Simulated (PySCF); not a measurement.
# Methylenecyclopropene (C₄H₄): electronic excitations and core binding energies

Aim: predict the electronic excitations and core binding energies of Methylenecyclopropene (C₄H₄) (`C=C1C=C1`).

The runs use PySCF 2.14.0, with density-fitted response routines of our own; the level of theory stands in each step. All values are computed, except where a source is named. Atoms count from 0, in the outputs and in this text.

**Experimental background.**

From Loos, Lipparini, Boggio-Pasqua, Scemama, Jacquemin (2019), arXiv:1912.04173, literature columns, for a solution: excitation to 1B 2(pi->pi*) in pentane 4.01 eV; excitation to 1B 1(pi->3s) in pentane 5.12 eV; excitation to 1A 1(pi->pi*) in pentane 6.02 eV.

How close the calculation comes is told below.

## 1. The molecule as given

8 atoms, charge 0, multiplicity 1; geometry from: GFN2-xTB.

Bonds of the start (Å): C0–C1 1.31, C1–C2 1.45, C2–C3 1.32, C3–C1 1.45, C0–H4 1.08, C0–H5 1.08, C2–H6 1.06, C3–H7 1.06.

## 2. Ultraviolet spectrum: B3LYP/def2-SVPD

The job: settings as JSON, then the geometry in Å.

```
{"job": {"kind": "uv", "xc": "B3LYP", "basis": "def2-SVPD", "nstates": 8, "ntriplets": 3}, "charge": 0, "multiplicity": 1}
C      1.450553     0.026727     0.179068
C      0.151988     0.003912     0.015013
C     -1.154889     0.630848    -0.020515
C     -1.100834    -0.668166    -0.270039
H      2.045328    -0.864573     0.077093
H      1.970984     0.937354     0.421172
H     -1.740834     1.512398     0.082111
H     -1.613239    -1.569089    -0.508467
```

With the program's defaults for keys left out, this is: TDDFT B3LYP/def2-SVPD, vertical, gas phase, core orbitals frozen in the response.

Standard output:

```text
coarse grid: 6824 points
cycle   1  E = -154.5211678490  dE =  6.434e-01  |g| = 3.814e-01  |ddm| = 5.730e+00
cycle   2  E = -154.4917989324  dE =  2.937e-02  |g| = 4.974e-01  |ddm| = 1.346e+00
cycle   3  E = -154.5637517840  dE = -7.195e-02  |g| = 7.298e-02  |ddm| = 7.113e-01
cycle   4  E = -154.5650588910  dE = -1.307e-03  |g| = 2.559e-02  |ddm| = 1.403e-01
cycle   5  E = -154.5652222421  dE = -1.634e-04  |g| = 9.614e-03  |ddm| = 4.673e-02
cycle   6  E = -154.5652444975  dE = -2.226e-05  |g| = 7.088e-04  |ddm| = 1.435e-02
cycle   7  E = -154.5652446423  dE = -1.448e-07  |g| = 1.074e-04  |ddm| = 1.735e-03
final grid: 66320 points
cycle   8  E = -154.5987505089  dE = -2.102e-05  |g| = 3.497e-03  |ddm| = 9.221e-02
cycle   9  E = -154.5987502034  dE =  3.054e-07  |g| = 3.688e-03  |ddm| = 1.298e-02
cycle  10  E = -154.5987540512  dE = -3.848e-06  |g| = 5.171e-04  |ddm| = 6.234e-03
cycle  11  E = -154.5987541131  dE = -6.188e-08  |g| = 9.919e-05  |ddm| = 7.807e-04
cycle  12  E = -154.5987541148  dE = -1.693e-09  |g| = 6.022e-05  |ddm| = 2.012e-04
cycle  13  E = -154.5987541158  dE = -9.697e-10  |g| = 7.323e-06  |ddm| = 9.396e-05
converged SCF energy = -154.5987541158

Static polarisability (au): isotropic 46.249, principal 30.873 43.861 64.012

Singlet excitations
state   eV       nm        f      main configurations
  1   4.1605    298.0   0.01202   H->L 0.99
  2   5.7650    215.1   0.00061   H->L+1 0.94
  3   6.0189    206.0   0.00016   H-1->L 0.96
  4   6.3085    196.5   0.03177   H->L+4 0.96
  5   6.3256    196.0   0.00000   H->L+2 1.00
  6   7.1883    172.5   0.49268   H->L+3 0.94
  7   7.2492    171.0   0.00050   H->L+6 0.92
  8   7.2526    171.0   0.00572   H->L+5 0.94

Triplet excitations (Tamm-Dancoff, eV): 3.2072 4.8261 5.5706
```

It took 5 s on 1 thread, shared host.

Frontier orbitals and where they lie:

```csv
orbital,eV,atoms
HOMO−3,-10.55,"C2 29 %, C3 29 %, C1 28 %"
HOMO−2,-10.41,"C3 31 %, C2 31 %, C1 15 %"
HOMO−1,-8.35,"C1 27 %, C2 18 %, C3 18 %"
HOMO,-5.91,"C0 39 %, C1 27 %, C3 12 %"
LUMO,-0.89,"C3 39 %, C2 39 %, C1 7 %"
LUMO+1,0.76,"C2 28 %, C3 28 %, H7 12 %"
LUMO+2,1.27,"H7 27 %, H6 27 %, C3 20 %"
```

With each of the 8 states as a Gaussian band of 0.4 eV half-width at 1/e, the curve within the window shown has maxima at 298 nm (ε 490), 172 nm (ε 20,000) L/(mol cm). Beyond the last state computed it falls off for lack of states. The curve at chosen wavelengths:

```
 nm  ε (L/mol/cm)
164          8847
171         19826
179         12983
186          4110
193          1692
201          1171
208           620
216           194
223            58
230            17
238             5
245             4
252            14
260            49
267           115
274           215
282           346
289           440
296           485
304           466
311           401
319           303
326           217
333           146
341            86
348            52
```

Ground-state properties from the same run:

```csv
property,computed
dipole moment (D),1.97
polarisability (Å³),6.85
HOMO–LUMO gap (eV),5.02
−ε(HOMO) (eV),5.91
```

Measured excitation energies, for comparison:

```csv
state,eV,kind
1B_2(pi->pi*),4.01,band maximum or as reported
1B_1(pi->3s),5.12,band maximum or as reported
1A_1(pi->pi*),6.02,band maximum or as reported
```

Sources: solution, pentane; Loos, Lipparini, Boggio-Pasqua, Scemama, Jacquemin (2019), arXiv:1912.04173, literature columns.

## 3. Core-electron binding energies: SCAN, X2C

The job, as its differences from that of step 2:

```diff
@@ -1,2 +1,2 @@
-{"job": {"kind": "uv", "xc": "B3LYP", "basis": "def2-SVPD", "nstates": 8, "ntriplets": 3}, "charge": 0, "multiplicity": 1}
+{"job": {"kind": "xps"}, "charge": 0, "multiplicity": 1}
 C      1.450553     0.026727     0.179068
```

Level: delta-SCF UKS SCAN, pcX-2 on the ionised atom, pcseg-1 elsewhere, spin-free X2C.

Standard output:

```text
ground state, core basis on atom 0 (C), 107 functions
  cycle   1  E = -154.60289235  |g| = 4.54e-01
  cycle   2  E = -154.55041343  |g| = 6.22e-01
  cycle   3  E = -154.65775498  |g| = 1.12e-01
  cycle   4  E = -154.66100569  |g| = 3.32e-02
  cycle   5  E = -154.66124601  |g| = 1.70e-02
  cycle   6  E = -154.66131537  |g| = 3.19e-03
  cycle   7  E = -154.66131917  |g| = 3.53e-04
  E(ground) = -154.66792346 Eh
hole in C 1s of atom 0
  cycle   1  E = -143.45518584  |g| = 1.51e+00
  cycle   2  E = -142.70428531  |g| = 1.84e+00
  cycle   3  E = -143.92529131  |g| = 4.50e-01
  cycle   4  E = -143.99121834  |g| = 2.65e-01
  cycle   5  E = -144.02840775  |g| = 6.45e-02
  cycle   6  E = -144.02993173  |g| = 2.19e-02
  cycle   7  E = -144.03019917  |g| = 4.18e-03
  cycle   8  E = -144.03021443  |g| = 1.40e-03
  cycle   9  E = -144.03021663  |g| = 1.40e-03
  cycle  10  E = -144.03021770  |g| = 5.42e-04
  cycle  11  E = -144.03021812  |g| = 1.41e-04
  E(ion) = -144.03649674 Eh   <S^2> = 0.7716   hole on atom = 1.000   binding energy = 289.296 eV
ground state, core basis on atom 1 (C), 107 functions
  cycle   1  E = -154.66316974  |g| = 6.17e-02
  cycle   2  E = -154.66274223  |g| = 4.73e-02
  cycle   3  E = -154.66295018  |g| = 3.85e-02
  cycle   4  E = -154.66335924  |g| = 5.36e-03
  cycle   5  E = -154.66336804  |g| = 4.05e-04
  E(ground) = -154.67026839 Eh
hole in C 1s of atom 1
  cycle   1  E = -143.39002277  |g| = 1.51e+00
  cycle   2  E = -142.48148354  |g| = 2.00e+00
  cycle   3  E = -143.86743185  |g| = 4.65e-01
  cycle   4  E = -143.90947631  |g| = 3.05e-01
  cycle   5  E = -143.95860340  |g| = 1.09e-01
  cycle   6  E = -143.96556580  |g| = 2.10e-02
  cycle   7  E = -143.96608674  |g| = 1.05e-02
  cycle   8  E = -143.96636705  |g| = 7.27e-03
  cycle   9  E = -143.96651437  |g| = 6.13e-03
  cycle  10  E = -143.96655180  |g| = 4.51e-03
  cycle  11  E = -143.96657264  |g| = 6.59e-04
  cycle  12  E = -143.96657371  |g| = 3.31e-04
  E(ion) = -143.97189946 Eh   <S^2> = 0.8451   hole on atom = 1.000   binding energy = 291.117 eV
ground state, core basis on atom 2 (C), 107 functions
  cycle   1  E = -154.66281154  |g| = 5.90e-02
  cycle   2  E = -154.66253618  |g| = 3.87e-02
  cycle   3  E = -154.66248105  |g| = 4.06e-02
  cycle   4  E = -154.66290893  |g| = 6.32e-03
  cycle   5  E = -154.66291936  |g| = 8.16e-04
  cycle   6  E = -154.66292032  |g| = 4.29e-04
  E(ground) = -154.66937401 Eh
hole in C 1s of atom 2
  cycle   1  E = -143.37600767  |g| = 1.51e+00
  cycle   2  E = -142.03601002  |g| = 2.12e+00
  cycle   3  E = -143.71942201  |g| = 6.56e-01
  cycle   4  E = -143.82288989  |g| = 4.43e-01
  cycle   5  E = -143.94909579  |g| = 1.22e-01
  cycle   6  E = -143.95592137  |g| = 6.98e-02
  cycle   7  E = -143.95857156  |g| = 1.28e-02
  cycle   8  E = -143.95891237  |g| = 9.88e-03
  cycle   9  E = -143.95918962  |g| = 9.64e-03
  cycle  10  E = -143.95941222  |g| = 5.28e-03
  cycle  11  E = -143.95953728  |g| = 3.36e-03
  cycle  12  E = -143.95958148  |g| = 1.77e-03
  cycle  13  E = -143.95958516  |g| = 8.44e-04
  cycle  14  E = -143.95958672  |g| = 3.08e-04
  E(ion) = -143.96492482 Eh   <S^2> = 0.9503   hole on atom = 1.000   binding energy = 291.283 eV
```

Run time: 8.5 s. Hardware: 1 thread, shared host.

The holes in one table. −ε is the ground-state orbital energy:

```csv
hole,stands for,environment,ΔSCF (eV),−ε (eV),⟨S²⟩
C1s on C0,C0,terminal =CH2 carbon,289.30,272.6,0.772
C1s on C1,C1,fully substituted alkene carbon,291.12,274.4,0.845
C1s on C2,"C2, C3",alkene CH,291.28 (doubtful),274.8,0.950
```

Each hole run stands for the others of its class of like atoms.

Doubtful: the ion did not converge, its hole moved, or its ⟨S²⟩ is well above 0.75.

## 4. What came out

| quantity | value |
| --- | --- |
| lowest singlet (B3LYP/def2-SVPD) | 4.16 eV (298 nm), f = 0.012 |
| brightest single state of those computed | state 6, 7.19 eV, f = 0.493 |
| lowest triplet | 3.21 eV |
| C1s binding energies, SCAN/pcX-2 (standing for 2 of 4 atoms) | C1 291.12, C0 289.30 eV |

The lowest computed singlet (4.16 eV, vertical) stands against 4.01 eV for the lowest singlet in the measured list; the two are paired by order alone, not by symmetry. The lowest singlet, at 4.16 eV, is HOMO→LUMO 0.99 and is weak; of the 8 states computed, the strongest absorption comes from state 6 at 7.19 eV. The lowest triplet lies 0.95 eV below the lowest singlet (triplets in Tamm-Dancoff, singlets in full TDDFT). States above −ε(HOMO) lie where TDDFT describes them poorly and they hang on the basis; the brightest is among them. C1 (fully substituted alkene carbon) binds its C1s electron 1.82 eV more tightly than C0 (terminal =CH2 carbon). Only 2 of the 4 C atoms are covered by sound results.
